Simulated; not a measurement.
With the unnamed program at the LDA level (PAW), SnS in the orthorhombic phase (Pnma; S on 4c, Sn on 4c) relaxes to a = 10.988 Å, b = 3.954 Å, c = 4.186 Å. Its formation energy from the elements is -0.50 eV/atom, with no fitted shifts.

The Kohn–Sham gap is 0.51 eV (indirect). Electrons at the band edge weigh 0.072, 0.17, 3.2 mₑ (principal values). The hole mass is 0.13, 0.13, 1.6 mₑ (principal values).

The bulk modulus is 42.5 GPa. The elastic constants imply a Debye temperature near 258 K. Without the LO–TO term the highest mode at Γ lies at 276 cm⁻¹.

Measured, for comparison: gap (eV) 1.08 [compiled measured gap; temperature not stated; as given in Manish Kothakonda, Aaron D. Kaplan, Eric B. Isaacs et al., ACS Materials Au (2022), arXiv:2208.02841] against 0.51 (no spin–orbit coupling). The calculation is for a static lattice.

The cell was relaxed with LDA under the symmetry of its start; of distortions, only those at the zone centre were tested. A crystal of weakly bound layers computed without a dispersion correction: the cell and the soft elastic constants depend strongly on that. The references are the lowest solids computed at this level, not always the standard phases. Spin–orbit coupling is left out wherever it is not named.

Potentials: the later of the program's two PAW sets.
